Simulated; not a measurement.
Zinc-blende AlSb was calculated with r²SCAN+rVV10 (plane waves, PAW).

Settings: plane-wave cutoff 600 eV, 10×10×10 k mesh, scalar-relativistic PAW data made under PBE.

Computed at the level's own relaxed cell.

```xyz
2
Lattice="0.0000 3.0789 3.0789 3.0789 0.0000 3.0789 3.0789 3.0789 0.0000" Properties=species:S:1:pos:R:3 pbc="T T T"
Al     0.0000     0.0000     0.0000
Sb     4.6184     4.6184     4.6184
```

Give the elastic tensor (Voigt notation, GPa, ions relaxed, in the Cartesian axes of the cell as printed).


```
   87.1    42.5    42.5     0.0     0.0     0.0
   42.5    87.1    42.5     0.0     0.0     0.0
   42.5    42.5    87.1     0.0     0.0     0.0
    0.0     0.0     0.0    41.1     0.0     0.0
    0.0     0.0     0.0     0.0    41.1     0.0
    0.0     0.0     0.0     0.0     0.0    41.1
```

Measured, for comparison: elastic constant C11 87.7 GPa, elastic constant C12 43.4 GPa, elastic constant C44 40.8 GPa (temperature not stated, no zero-point or thermal correction; as tabulated in Oses et al. (2018), arXiv:1811.08464). Computed (rounded) less measured: elastic constant C11 -0.7 %, elastic constant C12 -2 %, elastic constant C44 +0.7 %.

Computed values are for the static lattice.
